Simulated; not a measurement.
# PH₂+ (singlet): one geometry, many settings

What do other methods and options give for PH₂+ (singlet) at this geometry, and how long do they take?

Program: an electronic-structure code, Gaussian basis. Level of theory: the settings change from run to run. These are calculated values, not measurements.

13 further runs of the same task are left out: 4 that didn't finish, 9 set aside as unsound or not needed.

## Step 1: What is computed

The geometry is a PBE0/def2-TZVP stationary point (not a proven minimum).

3 atoms, charge 1, spin multiplicity 1.

Atoms are counted from 1 here; the program's logs count them from 0.

Bond lengths: P1–H2 1.429 Å, P1–H3 1.429 Å. Angles: H2–P1–H3 91.7°.

## Step 2: NEVPT2(4,5)/cc-pVDZ

File in.yaml:

```yaml
crystal:
  periodic: [false, false, false]
  atoms:
    - {symbol: P, position_ang: [0.000000, -0.060825, 0.000000]}
    - {symbol: H, position_ang: [0.000000, 0.934570, -1.025556]}
    - {symbol: H, position_ang: [0.000000, 0.934568, 1.025558]}
basis:
  gaussian: {orbitals: cc-pVDZ}
total_charge: 1
hamiltonian: {pseudopotentials: {relativity: scalar}}
correlation: {method: sc_nevpt2, electrons: valence, active_space: {window: {electrons: 4, orbitals: 5}}}
output: {forces: true}
```

On the command line:

```
dft run in.yaml --threads 1 --pin off --events-out ev --progress --plain --max-ram 2393MiB
```

Output:

```text
Functional definition: HF
  name "HF"
  cite "Fock, Z. Phys. 61, 126 (1930) doi:10.1007/BF01340294"
  parent pbe
  exchange = exact_x
  correlation = 0
282 factors; integrals over basis functions are off by at most 8.7e-4 eV
mean field evaluation 1: about -9313.1234 eV, gradient 6.7e0 eV
mean field evaluation 2: about -9313.1243 eV, gradient 6.7e0 eV
mean field evaluation 4: about -9313.3376 eV, gradient 2.7e-1 eV
mean field evaluation 8: about -9313.3383 eV, gradient 3.6e-5 eV
mean field -9313.33829409 eV, -342.2588695005 hartree, gradient 7.7e-7 eV, S^2 0.000000; 0 other end points of the search recorded, 0 dependent functions left out; unrestricted orbitals would lower it
reference -9313.33829409 eV, -342.2588695005 hartree; 8, 8 occupied and 20, 20 virtual orbitals, 282 factors
state -9314.60718350 eV, -342.3055003263 hartree
state -9314.60718350 eV, -342.3055003263 hartree; corrected -9316.20988081 eV, -342.3643983659 hartree
the calculation of the forces begins
WARN: the results are in doubt because the forces break the atoms' symmetry
Total energy: -9316.20988081 eV, -342.3643983659 hartree
Relativity: scalar
Atom 0 at     0.000000    -0.060825     0.000000 Å, force    -0.000000    -0.029057    -0.293461 eV/Å
Atom 1 at     0.000000     0.934570    -1.025556 Å, force     0.000000    -0.127886     0.082822 eV/Å
Atom 2 at     0.000000     0.934568     1.025558 Å, force     0.000000     0.156943     0.210639 eV/Å
Dipole moment:    -0.000000     0.188263     0.005469 e Å
In doubt: the forces break the atoms' symmetry
```

Wall time 0.48 s (1 thread of Intel Xeon 6975P-C, shared host).

From the report: 52 determinants; active occupations 1.98, 1.91, 0.07, 0.03, 0.01. The program marks this result as in doubt; its last lines say why.

## Step 3: CCSDT on RHF/cc-pVDZ

Edit in.yaml of step 2 so:

```diff
@@ -9,4 +9,4 @@
 total_charge: 1
-hamiltonian: {pseudopotentials: {relativity: scalar}}
-correlation: {method: sc_nevpt2, electrons: valence, active_space: {window: {electrons: 4, orbitals: 5}}}
+magnetization: {spin_polarized: false}
+correlation: {method: ccsdt, electrons: outside_noble_gas}
 output: {forces: true}
```

The command is unchanged.

Output, shortened:

```text
Functional definition: HF
  name "HF"
  cite "Fock, Z. Phys. 61, 126 (1930) doi:10.1007/BF01340294"
  parent pbe
[...]
511 factors; integrals over basis functions are off by at most 1.4e-7 eV
[...]
mean field -9293.48966185 eV, -341.5294457196 hartree, gradient 9.8e-7 eV, S^2 0.000000; 0 other end points of the search recorded, 0 dependent functions left out; unrestricted orbitals would lower it
[...]
5 core orbitals not correlated: weight in the atoms' cores, before any rotation towards them, 1.000 or more for the frozen orbitals, at most 0.000 for the correlated occupied ones
reference -9293.48966185 eV, -341.5294457196 hartree; 3, 3 occupied and 20, 20 virtual orbitals, 511 factors
second order -2.63820991 eV of doubles, -0.00000000 eV of singles
cycle   1  -3.18335863 eV  change   -5.5e-1 eV  update   6.3e-2
[...]
cycle  14  -3.52277266 eV  change   -1.5e-7 eV  update   1.0e-7
[...]
Total energy: -9297.01243452 eV, -341.6589052271 hartree
Atom 0 at     0.000000    -0.060825     0.000000 Å, force     0.000000    -0.134677    -0.000000 eV/Å
Atom 1 at     0.000000     0.934570    -1.025556 Å, force    -0.000000     0.067338    -0.167710 eV/Å
Atom 2 at     0.000000     0.934568     1.025558 Å, force    -0.000000     0.067338     0.167710 eV/Å
Dipole moment:    -0.000000     0.187138     0.000000 e Å
```

Run time: 0.66 s. Hardware: 1 thread of Intel Xeon 6975P-C, shared host.

From the report: correlation -3.5228 eV; T1 0.013; largest double amplitude 0.11.

## Step 4: BCCD(T)/cc-pVTZ

Edit in.yaml of step 3 so:

```diff
@@ -7,6 +7,6 @@
 basis:
-  gaussian: {orbitals: cc-pVDZ}
+  gaussian: {orbitals: cc-pVTZ}
 total_charge: 1
 magnetization: {spin_polarized: false}
-correlation: {method: ccsdt, electrons: outside_noble_gas}
-output: {forces: true}
+hamiltonian: {xc: {name: r2SCAN}}
+correlation: {method: bccd_t, electrons: outside_noble_gas}
```

Launched as before.

Output, shortened:

```text
Functional definition: r2SCAN
  name "r2SCAN"
  cite "Furness, Kaplan, Ning, Perdew & Sun, J. Phys. Chem. Lett. 11, 8208 (2020) doi:10.1021/acs.jpclett.0c02405"
  cite "Furness, Kaplan, Ning, Perdew & Sun, J. Phys. Chem. Lett. 11, 9248 (2020) doi:10.1021/acs.jpclett.0c03077"
  parent r2scan
[...]
340 factors; integrals over basis functions are off by at most 8.3e-4 eV
[...]
mean field -9309.44362430 eV, -342.1157430254 hartree, gradient 2.0e-6 eV, S^2 0.000000; 0 other end points of the search recorded, 0 dependent functions left out; unrestricted orbitals would lower it
[...]
5 core orbitals not correlated: weight in the atoms' cores, before any rotation towards them, 1.000 or more for the frozen orbitals, at most 0.000 for the correlated occupied ones
reference -9293.69025693 eV, -341.5368174528 hartree; 3, 3 occupied and 54, 54 virtual orbitals, 340 factors
second order -3.42206407 eV of doubles, -0.10642058 eV of singles
cycle   1  -4.00964236 eV  change   -4.8e-1 eV  update   5.5e-2
[...]
cycle  10  -4.23950027 eV  change   -3.9e-6 eV  update   2.5e-6
perturbative correction -0.11741564 eV, -0.0043149453 hartree
Total energy: -9298.04717284 eV, -341.6969311592 hartree
```

Wall time 0.9 s (1 thread of Intel Xeon 6975P-C, shared host).

From the report: correlation -4.3569 eV; largest double amplitude 0.10.

## Step 5: BCCD(T)/6-31G

Edit in.yaml of step 4 so:

```diff
@@ -7,6 +7,8 @@
 basis:
-  gaussian: {orbitals: cc-pVTZ}
+  gaussian: {orbitals: 6-31G}
 total_charge: 1
-magnetization: {spin_polarized: false}
-hamiltonian: {xc: {name: r2SCAN}}
+magnetization: {spin_polarized: true, initial_magnetization: 0}
+hamiltonian: {xc: {name: PBE}}
 correlation: {method: bccd_t, electrons: outside_noble_gas}
+accuracy: high
+output: {forces: true}
```

The command is unchanged.

Output, shortened:

```text
Functional definition: PBE
  name "PBE"
  cite "Perdew, Burke & Ernzerhof, Phys. Rev. Lett. 77, 3865 (1996) doi:10.1103/PhysRevLett.77.3865"
  parent pbe
[...]
342 factors; integrals over basis functions are off by at most 3.2e-9 eV
[...]
mean field -9304.12397919 eV, -341.9202496734 hartree, gradient 5.6e-8 eV, S^2 0.116091; 7 other end points of the search recorded, 0 dependent functions left out
5 core orbitals not correlated: weight in the atoms' cores, before any rotation towards them, 1.000 or more for the frozen orbitals, at most 0.000 for the correlated occupied ones
reference -9291.51073644 eV, -341.4567215518 hartree; 3, 3 occupied and 9, 9 virtual orbitals, 342 factors
second order -1.26774782 eV of doubles, -0.09917272 eV of singles
cycle   1  -1.69207568 eV  change   -3.3e-1 eV  update   5.0e-2
[...]
cycle  26  -1.91115674 eV  change   4.0e-10 eV  update  7.2e-10
perturbative correction -0.01253692 eV, -0.0004607232 hartree
[...]
Total energy: -9293.43443009 eV, -341.5274159898 hartree
Atom 0 at     0.000000    -0.060825     0.000000 Å, force    -0.000000    -0.756345    -0.000001 eV/Å
Atom 1 at     0.000000     0.934570    -1.025556 Å, force     0.000000     0.378173    -0.663097 eV/Å
Atom 2 at     0.000000     0.934568     1.025558 Å, force     0.000000     0.378172     0.663097 eV/Å
Dipole moment:     0.000000     0.257217     0.000000 e Å
```

Run time: 1.8 s. Hardware: 1 thread of Intel Xeon 6975P-C, shared host.

From the report: ⟨S²⟩ of the determinant 0.116 (pure singlet: 0.00); correlation -1.9237 eV; largest double amplitude 0.11.

## Step 6: MRCISD+Q(2,7)/cc-pVDZ

File in.yaml:

```yaml
crystal:
  periodic: [false, false, false]
  atoms:
    - {symbol: P, position_ang: [0.000000, -0.060825, 0.000000]}
    - {symbol: H, position_ang: [0.000000, 0.934570, -1.025556]}
    - {symbol: H, position_ang: [0.000000, 0.934568, 1.025558]}
basis:
  gaussian: {orbitals: cc-pVDZ}
total_charge: 1
correlation: {method: fic_mrcisd_q, electrons: outside_noble_gas, active_space: {window: {electrons: 2, orbitals: 7}}}
accuracy: high
```

The command is unchanged.

Output, shortened:

```text
Functional definition: HF
  name "HF"
  cite "Fock, Z. Phys. 61, 126 (1930) doi:10.1007/BF01340294"
  parent pbe
[...]
551 factors; integrals over basis functions are off by at most 2.8e-9 eV
[...]
mean field -9293.48966187 eV, -341.5294457203 hartree, gradient 1.4e-8 eV, S^2 0.000000; 0 other end points of the search recorded, 0 dependent functions left out; unrestricted orbitals would lower it
reference -9293.48966187 eV, -341.5294457203 hartree; 8, 8 occupied and 20, 20 virtual orbitals, 551 factors
state -9294.49516957 eV, -341.5663974465 hartree
contracted CI cycle   1: correlation 0.00000000 eV, 0.0000000000 hartree, residual 1.17e1 eV
contracted CI cycle   2: correlation -2.26556094 eV, -0.0832578288 hartree, residual 2.60e0 eV
contracted CI cycle   3: correlation -2.40021237 eV, -0.0882061777 hartree, residual 8.53e-1 eV
[...]
contracted CI cycle   7: correlation -2.41559481 eV, -0.0887714719 hartree, residual 8.04e-3 eV
contracted CI cycle   8: correlation -2.41559619 eV, -0.0887715227 hartree, residual 2.84e-3 eV
contracted CI cycle   9: correlation -2.41559635 eV, -0.0887715285 hartree, residual 9.22e-4 eV
contracted CI cycle  10: correlation -2.41559637 eV, -0.0887715291 hartree, residual 3.00e-4 eV
contracted CI cycle  11: correlation -2.41559637 eV, -0.0887715292 hartree, residual 1.19e-4 eV
contracted CI cycle  12: correlation -2.41559637 eV, -0.0887715292 hartree, residual 4.99e-5 eV
contracted CI cycle  13: correlation -2.41559637 eV, -0.0887715292 hartree, residual 1.94e-5 eV
contracted CI cycle  14: correlation -2.41559637 eV, -0.0887715292 hartree, residual 8.25e-6 eV
contracted CI cycle  15: correlation -2.41559637 eV, -0.0887715292 hartree, residual 3.26e-6 eV
state -9294.49516957 eV, -341.5663974465 hartree; corrected -9297.03481137 eV, -341.6597275615 hartree
Total energy: -9297.03481137 eV, -341.6597275615 hartree
```

It took 2.4 s on 1 thread of Intel Xeon 6975P-C, shared host.

From the report: 19 determinants; active occupations 1.91, 0.06, 0.01, 0.01, 0.00, 0.00, 0.00.

## Step 7: MP2 on UHF/cc-pVDZ

Edit in.yaml of step 6 so:

```diff
@@ -9,3 +9,4 @@
 total_charge: 1
-correlation: {method: fic_mrcisd_q, electrons: outside_noble_gas, active_space: {window: {electrons: 2, orbitals: 7}}}
+magnetization: {spin_polarized: true, initial_magnetization: 0}
+correlation: {method: mp2, electrons: all}
 accuracy: high
```

The command is unchanged.

Output:

```text
Functional definition: HF
  name "HF"
  cite "Fock, Z. Phys. 61, 126 (1930) doi:10.1007/BF01340294"
  parent pbe
  exchange = exact_x
  correlation = 0
551 factors; integrals over basis functions are off by at most 2.8e-9 eV
mean field evaluation 1: about -9293.2751 eV, gradient 4.8e0 eV
mean field evaluation 2: about -9293.2749 eV, gradient 4.8e0 eV
mean field evaluation 4: about -9293.4893 eV, gradient 1.9e-1 eV
mean field evaluation 8: about -9293.4897 eV, gradient 1.0e-4 eV
mean field evaluation 16: about -9293.5961 eV, gradient 2.1e-1 eV
mean field evaluation 32: about -9293.4897 eV, gradient 8.0e-9 eV
mean field -9293.59789517 eV, -341.5334232206 hartree, gradient 1.7e-8 eV, S^2 0.392150; 2 other end points of the search recorded, 0 dependent functions left out
reference -9293.59789517 eV, -341.5334232206 hartree; 8, 8 occupied and 20, 20 virtual orbitals, 551 factors
second order -2.58423939 eV of doubles, -0.00000000 eV of singles
Total energy: -9296.18213456 eV, -341.6283922667 hartree
```

Wall time 0.21 s (1 thread of Intel Xeon 6975P-C, shared host).

From the report: ⟨S²⟩ of the determinant 0.392 (pure singlet: 0.00).

## Step 8: CCSD on RHF/cc-pVDZ

Edit in.yaml of step 7 so:

```diff
@@ -9,4 +9,5 @@
 total_charge: 1
-magnetization: {spin_polarized: true, initial_magnetization: 0}
-correlation: {method: mp2, electrons: all}
-accuracy: high
+magnetization: {spin_polarized: false}
+hamiltonian: {pseudopotentials: {relativity: scalar}}
+correlation: {method: ccsd, electrons: outside_noble_gas, diis_vectors: 4}
+output: {forces: true}
```

Launched as before.

Output, shortened:

```text
Functional definition: HF
  name "HF"
  cite "Fock, Z. Phys. 61, 126 (1930) doi:10.1007/BF01340294"
  parent pbe
[...]
282 factors; integrals over basis functions are off by at most 8.7e-4 eV
[...]
mean field -9313.33829409 eV, -342.2588695005 hartree, gradient 7.7e-7 eV, S^2 0.000000; 0 other end points of the search recorded, 0 dependent functions left out; unrestricted orbitals would lower it
[...]
5 core orbitals not correlated: weight in the atoms' cores, before any rotation towards them, 1.000 or more for the frozen orbitals, at most 0.000 for the correlated occupied ones
reference -9313.33829409 eV, -342.2588695005 hartree; 3, 3 occupied and 20, 20 virtual orbitals, 282 factors
second order -2.63990557 eV of doubles, -0.00000000 eV of singles
cycle   1  -3.18480790 eV  change   -5.4e-1 eV  update   5.9e-2
[...]
cycle  11  -3.44043387 eV  change    4.5e-6 eV  update   1.8e-6
[...]
Total energy: -9316.77872796 eV, -342.3853031132 hartree
Relativity: scalar
Atom 0 at     0.000000    -0.060825     0.000000 Å, force     0.000000    -0.078620    -0.000000 eV/Å
Atom 1 at     0.000000     0.934570    -1.025556 Å, force    -0.000000     0.039310    -0.137189 eV/Å
Atom 2 at     0.000000     0.934568     1.025558 Å, force    -0.000000     0.039310     0.137189 eV/Å
Dipole moment:    -0.000000     0.186855     0.000000 e Å
```

Run time: 0.21 s. Hardware: 1 thread of Intel Xeon 6975P-C, shared host.

From the report: correlation -3.4404 eV; T1 0.012; largest double amplitude 0.10.

## Step 9: CCSDT(Q)/B on RHF/STO-3G

File in.yaml:

```yaml
crystal:
  periodic: [false, false, false]
  atoms:
    - {symbol: P, position_ang: [0.000000, -0.060825, 0.000000]}
    - {symbol: H, position_ang: [0.000000, 0.934570, -1.025556]}
    - {symbol: H, position_ang: [0.000000, 0.934568, 1.025558]}
basis:
  gaussian: {orbitals: STO-3G}
total_charge: 1
magnetization: {spin_polarized: false}
correlation: {method: ccsdt_q_b, electrons: valence}
output: {forces: true}
```

Launched as before.

Output, shortened:

```text
Functional definition: HF
  name "HF"
  cite "Fock, Z. Phys. 61, 126 (1930) doi:10.1007/BF01340294"
  parent pbe
[...]
163 factors; integrals over basis functions are off by at most 2.7e-8 eV
[...]
mean field -9191.35328661 eV, -337.7760031599 hartree, gradient 3.5e-6 eV, S^2 0.000000; 0 other end points of the search recorded, 0 dependent functions left out; unrestricted orbitals would lower it
[...]
5 core orbitals not correlated: weight in the atoms' cores, before any rotation towards them, 1.000 or more for the frozen orbitals, at most 0.000 for the correlated occupied ones
reference -9191.35328661 eV, -337.7760031599 hartree; 3, 3 occupied and 3, 3 virtual orbitals, 163 factors
second order -0.97316064 eV of doubles, -0.00000000 eV of singles
cycle   1  -1.31251856 eV  change   -3.4e-1 eV  update   5.7e-2
[...]
cycle  11  -1.55454457 eV  change    5.0e-8 eV  update   1.9e-7
perturbative correction -0.00114232 eV, -0.0000419796 hartree
[...]
Total energy: -9192.90897351 eV, -337.8331735989 hartree
Atom 0 at     0.000000    -0.060825     0.000000 Å, force     0.000000    -0.499433    -0.000001 eV/Å
Atom 1 at     0.000000     0.934570    -1.025556 Å, force     0.000000     0.249717    -0.306567 eV/Å
Atom 2 at     0.000000     0.934568     1.025558 Å, force     0.000000     0.249716     0.306568 eV/Å
Dipole moment:     0.000000     0.198156     0.000000 e Å
```

Wall time 0.6 s (1 thread of Intel Xeon 6975P-C, shared host).

From the report: correlation -1.5557 eV; T1 0.008; largest double amplitude 0.12.

## Step 10: HF/def2-mTZVP

Edit in.yaml of step 9 so:

```diff
@@ -7,6 +7,6 @@
 basis:
-  gaussian: {orbitals: STO-3G}
+  gaussian: {orbitals: def2-mTZVP}
 total_charge: 1
 magnetization: {spin_polarized: false}
-correlation: {method: ccsdt_q_b, electrons: valence}
-output: {forces: true}
+hamiltonian: {xc: hf}
+output: {forces: true, orbitals: {seedname: orbitals}}
```

The command is unchanged.

Output, shortened:

```text
Functional definition: HF
  name "HF"
  cite "Fock, Z. Phys. 61, 126 (1930) doi:10.1007/BF01340294"
  parent pbe
[...]
247 factors; integrals over basis functions are off by at most 7.3e-4 eV
[...]
mean field -9293.38863330 eV, -341.5257329887 hartree, gradient 9.0e-6 eV, S^2 0.000000; 0 other end points of the search recorded, 0 dependent functions left out
[...]
reference -9293.38863330 eV, -341.5257329887 hartree; 8, 8 occupied and 20, 20 virtual orbitals, 247 factors
Total energy: -9293.38863330 eV, -341.5257329887 hartree
Atom 0 at     0.000000    -0.060825     0.000000 Å, force     0.000000     0.994349     0.000001 eV/Å
Atom 1 at     0.000000     0.934570    -1.025556 Å, force     0.000000    -0.497175     0.255344 eV/Å
Atom 2 at     0.000000     0.934568     1.025558 Å, force    -0.000000    -0.497174    -0.255345 eV/Å
Dipole moment:    -0.000000     0.214790     0.000000 e Å
```

Run time: 0.09 s. Hardware: 1 thread of Intel Xeon 6975P-C, shared host.

## Step 11: All runs side by side

Where basis and cores are those of an earlier FCI/cc-pVDZ run (-9297.0163 eV), and the state is the same kind, the miss against it is given. † marks a result that the program doubts.

```tsv
level	correlated	functions	energy (eV)	from FCI (meV)	time
NEVPT2(4,5)/cc-pVDZ (relativity set) †	valence	28	-9316.2099		0.48 s
CCSDT on RHF/cc-pVDZ	outside noble gas	28	-9297.0124	3.9	0.66 s
BCCD(T)/cc-pVTZ (on r2SCAN orbitals)	outside noble gas	62	-9298.0472		0.9 s
BCCD(T)/6-31G (on PBE orbitals)	outside noble gas	17	-9293.4344		1.8 s
MRCISD+Q(2,7)/cc-pVDZ	outside noble gas	28	-9297.0348	-18.5	2.4 s
MP2 on UHF/cc-pVDZ	all	28	-9296.1821		0.21 s
CCSD on RHF/cc-pVDZ (relativity set)	outside noble gas	28	-9316.7787		0.21 s
CCSDT(Q)/B on RHF/STO-3G	valence	11	-9192.9090		0.6 s
HF/def2-mTZVP		28	-9293.3886		0.09 s
```

## Step 12: Outcome

| quantity | value |
| --- | --- |
| runs | 9 |
| quickest | HF/def2-mTZVP, 0.09 s |
| slowest | MRCISD+Q(2,7)/cc-pVDZ, 2.4 s |

What this shows: Total energies in different bases, with other cores or another treatment of relativity can't be set against each other. MRCISD+Q(2,7)/cc-pVDZ took 27 times as long as HF/def2-mTZVP; the jobs differ in more than the method. Among the correlated runs with a miss given, it spans -18 to +4 meV.
